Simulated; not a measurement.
We consider chalcopyrite CdSiAs₂ (cell taken from a computed entry), described by HSE06+SOC (PAW).

Numerical settings: plane-wave cutoff 460 eV, 6×6×6 k mesh, Fermi–Dirac smearing 0.01 eV, PAW data made under PBE.

Cell (relaxed with PBEsol):

CdAs2Si is taken in the tetragonal space group I-42d (No. 122), the chalcopyrite structure, Pearson symbol tI16. Cell: a = b = 5.876 Å, c = 10.959 Å, α = β = γ = 90.00°. Cd on 4a has 4 As at 2.624 Å (tetrahedral). Si on 4b sees 4 As at 2.366 Å (tetrahedral). As on 8d has 2 Si at 2.366 Å and 2 Cd at 2.624 Å (tetrahedral). (Neighbours: up to the widest gap in distance over summed covalent radii, below 1.35, at either atom; cation-cation and far metal-metal contacts left out.)
(The calculation used a cell of 8 atoms; values per cell refer to that cell.)

Task: Predict the band gap.

Result: 
band gap: 1.44 eV

Measured, for comparison: band gap 1.55 eV (temperature not stated, not corrected to a static lattice, direct, our sources range from 1.55 to 1.60; as tabulated in Rashkeev et al. (1999), arXiv:cond-mat/9809378).

Note: cell and atoms aren't relaxed at this level (largest force component 0.20 eV/Å, pressure 0.9 GPa).

The computed numbers hold no vibrational or temperature effects.
